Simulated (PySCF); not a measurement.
# Ethene, chlorotrifluoro- (C₂ClF₃): spin-spin couplings and electronic excitations at several levels of theory

How much do the spin-spin couplings and electronic excitations of Ethene, chlorotrifluoro- (C₂ClF₃) (`FC(F)=C(F)Cl`) depend on the level of theory, and what does each level cost?

Programs: PySCF 2.14.0, with density-fitted response routines of our own. Each step states its level of theory. These are calculated values for one molecule in the gas phase, unless marked as measured. Atoms count from 0, in the outputs and in this text.

**Experimental background.**

NIST CCCBDB Release 22 (SRD 101), experimental dipoles reports, for the gas: dipole moment 0.58 D.

The results are compared with them further down.

## 1. The starting structure

6 atoms, charge 0, multiplicity 1; geometry from: MMFF94s.

Bonds of the start (Å): F0–C1 1.35, C1–F2 1.35, C1–C3 1.34, C3–F4 1.35, C3–Cl5 1.72.

## 2. Geometry optimisation at PBE0-D3(BJ)/def2-SVP

What the job is given:

```
{"job": {"xc": "PBE0", "basis": "def2-SVP", "d3": "d3bj", "grid": 1, "kind": "geom"}, "charge": 0, "multiplicity": 1}
F      0.571457    -0.799714     1.548206
C      0.210369     0.146911     0.655068
F      0.247782     1.447669     1.017473
C     -0.177586    -0.213840    -0.570323
F     -0.201904    -1.525385    -0.895781
Cl    -0.650117     0.944359    -1.754644
```

Log:

```text
step   0  E = -834.92533821  max force = 0.045906
step   1  E = -834.92939011  max force = 0.019540
step   2  E = -834.93240034  max force = 0.007855
step   3  E = -834.93201071  max force = 0.014729
step   4  E = -834.93307188  max force = 0.004445
step   5  E = -834.93306405  max force = 0.002530
step   6  E = -834.93311530  max force = 0.000504
step   7  E = -834.93311785  max force = 0.000188
optimisation converged
```

Wall time 32 s (1 thread, shared host).

The steps of the relaxation: (the energy doesn't fall at every step)

```
step  energy from step 0 (eV)  largest force component (eV/Å)
   0                   0.0000                          2.3606
   1                  -0.1103                          1.0048
   2                  -0.1922                          0.4039
   3                  -0.1816                          0.7574
   4                  -0.2104                          0.2286
   5                  -0.2102                          0.1301
   6                  -0.2116                          0.0259
   7                  -0.2117                          0.0097
```

Close pairs (by a distance rule), those that changed most:

```
  bond  before (Å)  after (Å)  change (Å)
 C1–F2       1.351      1.305      -0.046
 F0–C1       1.351      1.307      -0.044
 C3–F4       1.352      1.320      -0.031
C3–Cl5       1.723      1.704      -0.019
 C1–C3       1.335      1.334      -0.001
```

The next job starts from the end point, and lists it.

```
                         at the end point                value
  point group (found at 0.08 Å tolerance)                   Cs
rotational constants (GHz, main isotopes)  4.510, 2.275, 1.512
                        dipole moment (D)                 0.37
```

## 3. Indirect couplings: B3LYP/cc-pVTZ

What the job is given:

```
{"job": {"kind": "j", "xc": "B3LYP", "basis": "cc-pVTZ"}, "charge": 0, "multiplicity": 1}
F      0.446139    -1.457105     0.983399
C      0.224256    -0.221255     0.620982
F      0.469790     0.641006     1.569451
C     -0.207391     0.116213    -0.595323
F     -0.437695    -0.806447    -1.510957
Cl    -0.495099     1.727589    -1.067552
```

Level: B3LYP/cc-pVTZ indirect spin-spin coupling, non-relativistic, gas phase.

Log:

```text
coarse grid: 7056 points
cycle   1  E = -835.9646372817  dE =  1.109e+00  |g| = 7.817e-01  |ddm| = 4.821e+00
cycle   2  E = -835.7911340496  dE =  1.735e-01  |g| = 1.325e+00  |ddm| = 2.113e+00
cycle   3  E = -836.0576189511  dE = -2.665e-01  |g| = 6.408e-02  |ddm| = 1.384e+00
cycle   4  E = -836.0580675222  dE = -4.486e-04  |g| = 3.801e-02  |ddm| = 1.046e-01
cycle   5  E = -836.0582957672  dE = -2.282e-04  |g| = 1.006e-02  |ddm| = 5.625e-02
cycle   6  E = -836.0583128698  dE = -1.710e-05  |g| = 3.277e-03  |ddm| = 1.625e-02
cycle   7  E = -836.0583149944  dE = -2.125e-06  |g| = 8.886e-04  |ddm| = 5.568e-03
final grid: 68976 points
cycle   8  E = -836.0591335453  dE = -3.983e-05  |g| = 5.675e-03  |ddm| = 3.861e-02
cycle   9  E = -836.0591274470  dE =  6.098e-06  |g| = 8.366e-03  |ddm| = 1.466e-02
cycle  10  E = -836.0591378367  dE = -1.039e-05  |g| = 7.339e-04  |ddm| = 9.344e-03
cycle  11  E = -836.0591379310  dE = -9.427e-08  |g| = 1.656e-04  |ddm| = 9.912e-04
cycle  12  E = -836.0591379349  dE = -3.875e-09  |g| = 9.374e-05  |ddm| = 3.055e-04
cycle  13  E = -836.0591379365  dE = -1.563e-09  |g| = 1.261e-05  |ddm| = 1.229e-04
cycle  14  E = -836.0591379365  dE = -2.774e-11  |g| = 7.282e-06  |ddm| = 2.969e-05
converged SCF energy = -836.0591379365

Indirect spin-spin couplings (Hz)
  i      j    bonds     total        FC       PSO       DSO        SD
  0 F    1 C    1   -354.364  -324.618   -24.678     1.198    -6.266
  0 F    2 F    2    -59.329   -37.933   -39.751    -0.912    19.267
  0 F    3 C    2     34.990    33.781   -13.009    -0.018    14.236
  0 F    4 F    3     85.481     0.122    35.302     0.007    50.050
  1 C    2 F    1   -342.118  -312.310   -24.718     1.206    -6.296
  1 C    3 C    1    245.251   247.080    -7.662     0.483     5.350
  1 C    4 F    2     36.344    33.137   -11.680     0.071    14.816
  2 F    3 C    2     47.157    43.214   -10.767     0.018    14.692
  2 F    4 F    3   -141.626   -18.487  -146.961    -1.712    25.535
  3 C    4 F    1   -360.209  -343.326   -13.864     1.147    -4.165
```

It took 31 s on 1 thread, shared host.

This basis has no tight s functions, so the Fermi-contact terms are rough.

Couplings of 1 Hz or more, nine at most for each number of bonds (isotopes 13C, 19F):

```
 pair  bonds  J (Hz)  Fermi contact (Hz)  dihedral (°)
C3–F4      1  -360.2              -343.3             –
F0–C1      1  -354.4              -324.6             –
C1–F2      1  -342.1              -312.3             –
C1–C3      1   245.3               247.1             –
F0–F2      2   -59.3               -37.9             –
F2–C3      2    47.2                43.2             –
C1–F4      2    36.3                33.1             –
F0–C3      2    35.0                33.8             –
F2–F4      3  -141.6               -18.5          -180
F0–F4      3    85.5                 0.1             0
```

The response was solved for the nuclei of C, F alone, so couplings that need other nuclei can be missing.

Quadrupole couplings from the field gradients of the same density:

```
atom  isotope  eQq/h (MHz)     η
 Cl5     35Cl        -74.0  0.01
```

## 4. Spin-spin couplings: B3LYP/6-31G*

Settings changed since step 3:

```diff
@@ -1,2 +1,2 @@
-{"job": {"kind": "j", "xc": "B3LYP", "basis": "cc-pVTZ"}, "charge": 0, "multiplicity": 1}
+{"job": {"kind": "j", "xc": "B3LYP", "basis": "6-31G*"}, "charge": 0, "multiplicity": 1}
 F      0.446139    -1.457105     0.983399
```

Level: B3LYP/6-31G* indirect spin-spin coupling, non-relativistic, gas phase.

Log:

```text
coarse grid: 7056 points
cycle   1  E = -835.7672190289  dE =  1.116e+00  |g| = 7.943e-01  |ddm| = 2.792e+00
cycle   2  E = -835.5817055570  dE =  1.855e-01  |g| = 1.326e+00  |ddm| = 1.444e+00
cycle   3  E = -835.8736833876  dE = -2.920e-01  |g| = 5.432e-02  |ddm| = 9.556e-01
cycle   4  E = -835.8740419534  dE = -3.586e-04  |g| = 3.482e-02  |ddm| = 6.725e-02
cycle   5  E = -835.8742703650  dE = -2.284e-04  |g| = 8.259e-03  |ddm| = 3.084e-02
cycle   6  E = -835.8742832870  dE = -1.292e-05  |g| = 3.491e-03  |ddm| = 1.017e-02
cycle   7  E = -835.8742858885  dE = -2.602e-06  |g| = 6.108e-04  |ddm| = 3.718e-03
final grid: 68976 points
cycle   8  E = -835.8542465500  dE = -7.068e-06  |g| = 4.711e-03  |ddm| = 1.131e-02
cycle   9  E = -835.8542417024  dE =  4.848e-06  |g| = 7.132e-03  |ddm| = 8.395e-03
cycle  10  E = -835.8542504473  dE = -8.745e-06  |g| = 4.364e-04  |ddm| = 5.094e-03
cycle  11  E = -835.8542504934  dE = -4.610e-08  |g| = 1.039e-04  |ddm| = 5.882e-04
cycle  12  E = -835.8542504956  dE = -2.144e-09  |g| = 4.776e-05  |ddm| = 1.417e-04
cycle  13  E = -835.8542504961  dE = -5.080e-10  |g| = 1.634e-05  |ddm| = 5.359e-05
converged SCF energy = -835.8542504961

Indirect spin-spin couplings (Hz)
  i      j    bonds     total        FC       PSO       DSO        SD
  0 F    1 C    1   -237.641  -213.850   -18.979     1.333    -6.145
  0 F    2 F    2     52.552    65.278   -32.095    -0.687    20.056
  0 F    3 C    2     46.697    45.646   -11.599     0.005    12.645
  0 F    4 F    3    100.250    11.116    40.593     0.091    48.450
  1 C    2 F    1   -219.420  -195.400   -19.221     1.340    -6.139
  1 C    3 C    1    179.230   181.325    -7.184     0.479     4.610
  1 C    4 F    2     46.399    43.444   -10.467     0.096    13.326
  2 F    3 C    2     57.190    54.324   -10.061     0.044    12.883
  2 F    4 F    3   -108.904     4.904  -135.319    -1.617    23.128
  3 C    4 F    1   -245.397  -232.170    -9.734     1.272    -4.765
```

Run time: 9.4 s. Hardware: 1 thread, shared host.

This basis has no tight s functions, so the Fermi-contact terms are rough.

This run: J(C3,F4) -245.4 Hz, J(F0,C1) -237.6 Hz, J(C1,F2) -219.4 Hz.

## 5. TDDFT and polarisability: HF/def2-SVPD

Settings changed since step 4:

```diff
@@ -1,2 +1,2 @@
-{"job": {"kind": "j", "xc": "B3LYP", "basis": "6-31G*"}, "charge": 0, "multiplicity": 1}
+{"job": {"kind": "uv", "xc": "HF", "basis": "def2-SVPD", "ip": true}, "charge": 0, "multiplicity": 1}
 F      0.446139    -1.457105     0.983399
```

With the program's defaults for keys left out, this is: TDDFT HF/def2-SVPD, vertical, gas phase, core orbitals frozen in the response.

Log:

```text
final grid: 68976 points
cycle   1  E = -832.8916533968  dE =  1.370e+00  |g| = 8.764e-01  |ddm| = 3.290e+00
cycle   2  E = -833.0097790765  dE = -1.181e-01  |g| = 5.264e-01  |ddm| = 2.372e+00
cycle   3  E = -833.0626883686  dE = -5.291e-02  |g| = 7.484e-02  |ddm| = 1.080e+00
cycle   4  E = -833.0641675396  dE = -1.479e-03  |g| = 2.213e-02  |ddm| = 1.420e-01
cycle   5  E = -833.0643538231  dE = -1.863e-04  |g| = 5.070e-03  |ddm| = 6.024e-02
cycle   6  E = -833.0643687148  dE = -1.489e-05  |g| = 1.829e-03  |ddm| = 2.214e-02
cycle   7  E = -833.0643707166  dE = -2.002e-06  |g| = 5.302e-04  |ddm| = 1.005e-02
cycle   8  E = -833.0643708403  dE = -1.237e-07  |g| = 1.661e-04  |ddm| = 1.341e-03
cycle   9  E = -833.0643708535  dE = -1.323e-08  |g| = 3.945e-05  |ddm| = 5.642e-04
cycle  10  E = -833.0643708545  dE = -9.409e-10  |g| = 1.255e-05  |ddm| = 9.677e-05
converged SCF energy = -833.0643708545

Static polarisability (au): isotropic 38.866, principal 27.917 36.507 52.175

Singlet excitations
state   eV       nm        f      main configurations
  1   7.0044    177.0   0.00108   H->L+9 0.32, H->L+1 0.28
  2   7.7063    160.9   0.00573   H->L 0.80
  3   8.1777    151.6   0.54467   H->L+6 0.68, H->L+3 0.28
  4   8.6245    143.8   0.00003   H->L+5 0.20, H->L+1 0.19, H->L+15 0.14
  5   9.3244    133.0   0.01042   H-1->L+1 0.38, H-1->L+9 0.35, H-1->L+12 0.08
  6   9.5590    129.7   0.03142   H->L+2 0.33, H->L+4 0.17, H->L+1 0.15
  7   9.7382    127.3   0.00922   H->L+3 0.63, H->L+6 0.27
  8  10.0003    124.0   0.02954   H->L+2 0.40, H->L+9 0.24, H->L+1 0.13
  9  10.4254    118.9   0.01101   H->L+4 0.54, H->L+5 0.10
 10  10.6512    116.4   0.00189   H-2->L+9 0.33, H-2->L+1 0.24, H->L+5 0.08

Triplet excitations (Tamm-Dancoff, eV): 3.8699 6.3112 7.1834 7.9296
Vertical ionisation energy (delta-SCF) = 9.5140 eV
```

Run time: 6.5 s. Hardware: 1 thread, shared host.

Frontier orbitals and where they lie:

```
orbital      eV                       atoms
 HOMO−3  -16.85  Cl5 43 %, F4 26 %, C3 18 %
 HOMO−2  -14.72   Cl5 67 %, C3 18 %, F4 8 %
 HOMO−1  -13.79            Cl5 86 %, C3 8 %
   HOMO  -10.65  C3 29 %, C1 26 %, Cl5 23 %
   LUMO    2.36  C1 39 %, Cl5 20 %, C3 15 %
 LUMO+1    2.68            Cl5 83 %, C3 5 %
 LUMO+2    3.23  Cl5 60 %, F4 18 %, F2 10 %
```

With each of the 10 states as a Gaussian band of 0.4 eV half-width at 1/e, the curve within the window shown has maxima at 151 nm (ε 22,000), 127 nm (ε 2,400) L/(mol cm). Beyond the last state computed it falls off for lack of states. The curve at chosen wavelengths:

(nm, ε (L/mol/cm)): (113, 127), (116, 460), (119, 976), (123, 1841), (126, 2299), (129, 2292), (132, 1725), (135, 969), (139, 1038), (142, 3615), (145, 9814), (148, 17723), (151, 22042), (155, 17749), (158, 10859), (161, 5240), (164, 2087), (167, 731), (171, 183), (174, 86), (177, 57), (180, 44), (183, 32), (187, 18), (190, 10), (193, 5)

Further results of this job:

```
           property  computed  measured
  dipole moment (D)      0.49      0.58
polarisability (Å³)      5.76         –
 HOMO–LUMO gap (eV)     13.02         –
      −ε(HOMO) (eV)     10.65         –
```

Measured: gas; NIST CCCBDB Release 22 (SRD 101), experimental dipoles.

[end of part 1 of 2]
